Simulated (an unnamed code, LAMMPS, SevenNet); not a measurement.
## Elastic constant C12 of hcp Re: levels of theory against measurement

Reference value: 273 GPa (measured, temperature not stated, not corrected to a static lattice; as tabulated in Mehl and Papaconstantopoulos (1996), arXiv:mtrl-th/9602003).

Put these levels in order of the elastic constant C12 that they give for hcp Re, smallest first: Lennard-Jones jacobson2022 (LAMMPS), PBEsol (unnamed code), SevenNet-0 (SevenNet).

PBEsol (285 GPa), SevenNet-0 (337 GPa), Lennard-Jones jacobson2022 (532 GPa)

Unless a cell is named, each level is at its own relaxed cell (Lennard-Jones jacobson2022 14.70, SevenNet-0 15.09, PBEsol 14.55 Å³/atom).

Differences against the reference: Lennard-Jones jacobson2022 +95 %, SevenNet-0 +23 %, PBEsol +4.4 %.

The measured value isn't corrected to a static lattice, so vibrations enter the comparison.  Density-functional levels without +SOC have no spin–orbit coupling. Each level is taken at its own relaxed cell. The unnamed code's density-functional and Hartree–Fock values are scalar-relativistic unless marked +SOC, with PAW data made under PBE.

Empirical potentials (Lennard-Jones jacobson2022) are fitted to chosen data, which need not cover the solid at hand: agreement can be built in, and what lay outside the fit can be far off. Machine-learned potentials (SevenNet-0) are trained on DFT data, which may include these solids.

Differences are worked out from the printed values.
